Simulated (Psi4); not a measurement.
# SiH3Cl (chlorosilane): B3LYP/6-31G(d) (spherical functions)

What is the vertical singlet–triplet gap of SiH3Cl (chlorosilane) at B3LYP/6-31G* (spherical functions)? 

Program for the calculation: Psi4 1.11.

**What was measured.**

From NIST CCCBDB, for the gas: dipole moment 1.31 D.

The results are compared with them further down.

## 1. The molecule

SiH3Cl: 5 atoms, total charge 0, spin state singlet. SMILES: `[SiH3]Cl`. The shape is that of a PBE0-D4/def2-TZVP optimisation.

Bond lengths: Si1–Cl2 2.054 Å, Si1–H3 1.481 Å, Si1–H4 1.481 Å, Si1–H5 1.481 Å. Angles: Cl2–Si1–H3 108.5°, Cl2–Si1–H4 108.5°, Cl2–Si1–H5 108.5°, H3–Si1–H4 110.4°, H3–Si1–H5 110.4°, H4–Si1–H5 110.4°.

## 2. Energy and forces at B3LYP/6-31G(d) (spherical functions)

File clh3si.xyz:

```xyz
5
ClH3Si
Si    -0.112000     0.018600    -0.030900
Cl     1.838300    -0.513500     0.329900
H     -0.950900    -0.488300     1.079100
H     -0.534700    -0.585700    -1.314900
H     -0.190800     1.495400    -0.104700
```

File job.py:

```python
import psi4

psi4.set_memory(1600000000)
psi4.set_num_threads(1)
psi4.core.set_output_file('output.dat', False)

with open('clh3si.xyz') as f:
    atoms = ''.join(f.readlines()[2:])
molecule = psi4.geometry('0 1\n' + atoms + 'symmetry c1\nno_reorient\nno_com')

psi4.set_options(dict(puream=True, e_convergence=1e-09, d_convergence=1e-08, scf_type='pk', dft_radial_points=99, dft_spherical_points=590))

E, wfn = psi4.gradient("b3lyp/6-31G*", return_wfn=True)
psi4.oeprop(wfn, "DIPOLE", "WIBERG_LOWDIN_INDICES", "LOWDIN_CHARGES", title="B3LYP")
print('gradient / Eh bohr^-1')
print(E.np.round(6))
print(f'energy = {wfn.energy():.10f} Eh')
```

Run with:

```console
$ python job.py
```

output.dat:

```text
gradient() will perform analytic gradient computation.

   => Loading Basis Set <=

    Name: 6-31G*
    Role: ORBITAL
    Keyword: BASIS

         ---------------------------------------------------------
                                   SCF
                              RKS Reference
                        1 Threads,   1525 MiB Core
         ---------------------------------------------------------

  ==> Geometry <==

    Molecular point group: c1
    Full point group: C1

    Geometry (in Angstrom), charge = 0, multiplicity = 1:

       Center              X                  Y                   Z               Mass
    ------------   -----------------  -----------------  -----------------  -----------------
         SI          -0.112000000000     0.018600000000    -0.030900000000    27.976926534650
         CL           1.838300000000    -0.513500000000     0.329900000000    34.968852682000
         H           -0.950900000000    -0.488300000000     1.079100000000     1.007825032230
         H           -0.534700000000    -0.585700000000    -1.314900000000     1.007825032230
         H           -0.190800000000     1.495400000000    -0.104700000000     1.007825032230

  Running in c1 symmetry.

  Rotational constants: A =      2.82420  B =      0.12432  C =      0.12431 [cm^-1]
  Rotational constants: A =  84667.32642  B =   3726.98652  C =   3726.75242 [MHz]
  Nuclear repulsion =   86.337218216617615

  Charge       = 0
  Multiplicity = 1
  Electrons    = 34
  Nalpha       = 17
  Nbeta        = 17

  ==> Algorithm <==

  SCF Algorithm Type is PK.
  DIIS enabled.
  MOM disabled.
  Fractional occupation disabled.
  Guess Type is SAD.
  Energy threshold   = 1.00e-09
  Density threshold  = 1.00e-08
  Integral threshold = 1.00e-12

  ==> Primary Basis <==

  Basis Set: 6-31G*
    Blend: 6-31G*
    Number of shells: 22
    Number of basis functions: 42
    Number of Cartesian functions: 44
    Spherical Harmonics?: true
    Max angular momentum: 2

  ==> DFT Potential <==

   => LibXC <=

    Version 7.1.2

   => Composite Functional: B3LYP <=

    B3LYP Hyb-GGA Exchange-Correlation Functional

    Deriv               =              1
    GGA                 =           TRUE
    Meta                =          FALSE

    Exchange Hybrid     =           TRUE
    MP2 Hybrid          =          FALSE

   => Exchange Functionals <=

    0.0800   Slater exchange
    0.7200         Becke 88

   => Exact (HF) Exchange <=

    0.2000               HF

   => Correlation Functionals <=

    0.1900   Vosko, Wilk & Nusair (VWN5_RPA)
    0.8100   Lee, Yang & Parr

   => LibXC Density Thresholds  <==

    XC_HYB_GGA_XC_B3LYP:  1.00E-15

   => Molecular Quadrature <=

    Radial Scheme          =       TREUTLER
    Pruning Scheme         =           NONE
    Nuclear Scheme         =       TREUTLER

    Blocking Scheme        =         OCTREE
    BS radius alpha        =              1
    Pruning alpha          =              1
    Radial Points          =             99
    Spherical Points       =            590
    Total Points           =         277606
    Total Blocks           =           2051
    Max Points             =            256
    Max Functions          =             42
    Weights Tolerance      =       1.00E-15

  ==> Integral Setup <==

  Using in-core PK algorithm.
   Calculation information:
      Number of atoms:                   5
      Number of AO shells:              22
      Number of primitives:             66
      Number of atomic orbitals:        44
      Number of basis functions:        42

      Integral cutoff                 1.00e-12
      Number of threads:                 1

  Performing in-core PK
  Using 816312 doubles for integral storage.
  We computed 31175 shell quartets total.
  Whereas there are 32131 unique shell quartets.

  ==> DiskJK: Disk-Based J/K Matrices <==

    J tasked:                  Yes
    K tasked:                  Yes
    wK tasked:                  No
    Memory [MiB]:              851
    Schwarz Cutoff:          1E-12

  Cached 100.0% of DFT collocation blocks in 0.286 [GiB].

  Minimum eigenvalue in the overlap matrix is 1.6928703369E-02.
  Reciprocal condition number of the overlap matrix is 4.4737268309E-03.
    Using symmetric orthogonalization.

  ==> Pre-Iterations <==

  SCF Guess: Superposition of Atomic Densities via on-the-fly atomic UHF (no occupation information).

   -------------------------
    Irrep   Nso     Nmo
   -------------------------
     A         42      42
   -------------------------
    Total      42      42
   -------------------------

  ==> Iterations <==

                        Total Energy        Delta E     RMS |[F,P]|

   @RKS iter SAD:  -751.26109642450353   -7.51261e+02   0.00000e+00
   @RKS iter   1:  -751.49670800997228   -2.35612e-01   4.72157e-03 ADIIS/DIIS
   @RKS iter   2:  -751.51216198629572   -1.54540e-02   3.50450e-03 ADIIS/DIIS
   @RKS iter   3:  -751.52562999678298   -1.34680e-02   4.20962e-04 ADIIS/DIIS
   @RKS iter   4:  -751.52583541757565   -2.05421e-04   1.26204e-04 ADIIS/DIIS
   @RKS iter   5:  -751.52585421238359   -1.87948e-05   2.26793e-05 DIIS
   @RKS iter   6:  -751.52585474567752   -5.33294e-07   2.58817e-06 DIIS
   @RKS iter   7:  -751.52585475329386   -7.61634e-09   3.48181e-07 DIIS
   @RKS iter   8:  -751.52585475346143   -1.67574e-10   3.29256e-08 DIIS
   @RKS iter   9:  -751.52585475346302   -1.59162e-12   9.22932e-10 DIIS
  Energy and wave function converged.

  ==> Post-Iterations <==

   Electrons on quadrature grid:
      Ntotal   =   33.9999999593 ; deviation = -4.073e-08

    Orbital Energies [Eh]
    ---------------------

    Doubly Occupied:

       1A   -101.519049     2A    -66.157853     3A     -9.453972
       4A     -7.214594     5A     -7.208173     6A     -7.208173
       7A     -5.320126     8A     -3.680080     9A     -3.676587
      10A     -3.676586    11A     -0.831389    12A     -0.555372
      13A     -0.396378    14A     -0.389723    15A     -0.389714
      16A     -0.318376    17A     -0.318371

    Virtual:

      18A     -0.008896    19A      0.059142    20A      0.059154
      21A      0.090572    22A      0.186137    23A      0.211346
      24A      0.211347    25A      0.224290    26A      0.401757
      27A      0.460174    28A      0.460180    29A      0.534292
      30A      0.534295    31A      0.589205    32A      0.652974
      33A      0.652978    34A      0.707697    35A      0.865471
      36A      0.865472    37A      0.940823    38A      0.940831
      39A      0.976492    40A      1.130803    41A      1.130863
      42A      1.301660

    Final Occupation by Irrep:
              A
    DOCC [    17 ]
    NA   [    17 ]
    NB   [    17 ]

  @RKS Final Energy:  -751.52585475346302

   => Energetics <=

    Nuclear Repulsion Energy =             86.3372182166176145
    One-Electron Energy =               -1210.2412306602404897
    Two-Electron Energy =                 412.9350112261039953
    DFT Exchange-Correlation Energy =     -40.5568535359441427
    Empirical Dispersion Energy =           0.0000000000000000
    VV10 Nonlocal Energy =                  0.0000000000000000
    Total Energy =                       -751.5258547534629088

Computation Completed

Properties will be evaluated at   0.000000,   0.000000,   0.000000 [a0]

Properties computed using the SCF density matrix

 Multipole Moments:

 ------------------------------------------------------------------------------------
     Multipole            Electronic (a.u.)      Nuclear  (a.u.)        Total (a.u.)
 ------------------------------------------------------------------------------------

 L = 1.  Multiply by 2.5417464519 to convert [e a0] to [Debye]
 Dipole X            :        -53.5531022           52.9249927           -0.6281095
 Dipole Y            :         15.3793610          -15.2079489            0.1714121
 Dipole Z            :         -9.2534848            9.1372038           -0.1162810
 Magnitude           :                                                    0.6613811

 ------------------------------------------------------------------------------------

	total time  =          7 seconds =       0.12 minutes

         ------------------------------------------------------------
                                   SCF GRAD
         ------------------------------------------------------------

  ==> Geometry <==

    Molecular point group: c1
    Full point group: C1

    Geometry (in Angstrom), charge = 0, multiplicity = 1:

       Center              X                  Y                   Z               Mass
    ------------   -----------------  -----------------  -----------------  -----------------
         SI          -0.112000000000     0.018600000000    -0.030900000000    27.976926534650
         CL           1.838300000000    -0.513500000000     0.329900000000    34.968852682000
         H           -0.950900000000    -0.488300000000     1.079100000000     1.007825032230
         H           -0.534700000000    -0.585700000000    -1.314900000000     1.007825032230
         H           -0.190800000000     1.495400000000    -0.104700000000     1.007825032230

  Nuclear repulsion =   86.337218216617615

  ==> Basis Set <==

  Basis Set: 6-31G*
    Blend: 6-31G*
    Number of shells: 22
    Number of basis functions: 42
    Number of Cartesian functions: 44
    Spherical Harmonics?: true
    Max angular momentum: 2

  ==> DirectJKGrad: Integral-Direct SCF Gradients <==

    Gradient:                    1
    J tasked:                  Yes
    K tasked:                  Yes
    wK tasked:                  No
    Integrals threads:           1
    Schwarz Cutoff:          1E-12

  ==> DFT Potential <==

   => LibXC <=

    Version 7.1.2

   => Composite Functional: B3LYP <=

    B3LYP Hyb-GGA Exchange-Correlation Functional

    Deriv               =              1
    GGA                 =           TRUE
    Meta                =          FALSE

    Exchange Hybrid     =           TRUE
    MP2 Hybrid          =          FALSE

   => Exchange Functionals <=

    0.0800   Slater exchange
    0.7200         Becke 88

   => Exact (HF) Exchange <=

    0.2000               HF

   => Correlation Functionals <=

    0.1900   Vosko, Wilk & Nusair (VWN5_RPA)
    0.8100   Lee, Yang & Parr

   => LibXC Density Thresholds  <==

    XC_HYB_GGA_XC_B3LYP:  1.00E-15

   => Molecular Quadrature <=

    Radial Scheme          =       TREUTLER
    Pruning Scheme         =           NONE
    Nuclear Scheme         =       TREUTLER

    Blocking Scheme        =         OCTREE
    BS radius alpha        =              1
    Pruning alpha          =              1
    Radial Points          =             99
    Spherical Points       =            590
    Total Points           =         277606
    Total Blocks           =           2051
    Max Points             =            256
    Max Functions          =             42
    Weights Tolerance      =       1.00E-15

  -Total Gradient:
     Atom            X                  Y                   Z
    ------   -----------------  -----------------  -----------------
       1        0.006826808099    -0.001850363054     0.001228494667
       2       -0.008728586481     0.002379663578    -0.001611831380
       3        0.000703905212    -0.000060473536    -0.000098750951
       4        0.000634652518    -0.000027007669     0.000365658866
       5        0.000564522666    -0.000442039703     0.000116298721

	total time  =          2 seconds =       0.03 minutes

Properties will be evaluated at   0.000000,   0.000000,   0.000000 [a0]

Properties computed using the B3LYP density matrix

 Multipole Moments:

 ------------------------------------------------------------------------------------
     Multipole            Electronic (a.u.)      Nuclear  (a.u.)        Total (a.u.)
 ------------------------------------------------------------------------------------

 L = 1.  Multiply by 2.5417464519 to convert [e a0] to [Debye]
 Dipole X            :        -53.5531022           52.9249927           -0.6281095
 Dipole Y            :         15.3793610          -15.2079489            0.1714121
 Dipole Z            :         -9.2534848            9.1372038           -0.1162810
 Magnitude           :                                                    0.6613811

 ------------------------------------------------------------------------------------
  Lowdin Charges: (a.u.)
   Center  Symbol    Alpha    Beta     Spin     Total
       1    SI     6.86137  6.86137  0.00000  0.27727
       2    CL     8.58885  8.58885  0.00000 -0.17770
       3     H     0.51660  0.51660  0.00000 -0.03319
       4     H     0.51659  0.51659  0.00000 -0.03319
       5     H     0.51659  0.51659  0.00000 -0.03319

  Total alpha = 17.00000, Total beta = 17.00000, Total charge = -0.00000

  Wiberg Bond Indices using Orthogonal Lowdin Orbitals:

  Irrep: 1 Size: 5 x 5

                 1                   2                   3                   4                   5

    1     0.00000000000000     1.24468081427219     0.96291397465981     0.96292048367543     0.96291812644443
    2     1.24468081427219     0.00000000000000     0.03277777150090     0.03277449733173     0.03277567035137
    3     0.96291397465981     0.03277777150090     0.00000000000000     0.00818748388932     0.00818760112487
    4     0.96292048367543     0.03277449733173     0.00818748388932     0.00000000000000     0.00818793896133
    5     0.96291812644443     0.03277567035137     0.00818760112487     0.00818793896133     0.00000000000000

  Atomic Valences:

 #  #
 Irrep: 1
      1:    4.133433399051863
      2:    1.343008753456193
      3:    1.012066831174899
      4:    1.012070403857805
      5:    1.012069336881994
```

Standard output:

```text
gradient / Eh bohr^-1
[[ 6.827e-03 -1.850e-03  1.228e-03]
 [-8.729e-03  2.380e-03 -1.612e-03]
 [ 7.040e-04 -6.000e-05 -9.900e-05]
 [ 6.350e-04 -2.700e-05  3.660e-04]
 [ 5.650e-04 -4.420e-04  1.160e-04]]
energy = -751.5258547535 Eh
```

Wall time 11 s (1 thread of Intel Xeon Platinum 8259CL at 2.50GHz (Skylake/Cascade Lake), shared host); peak memory 0.52 GiB.

[end of part 1 of 2]
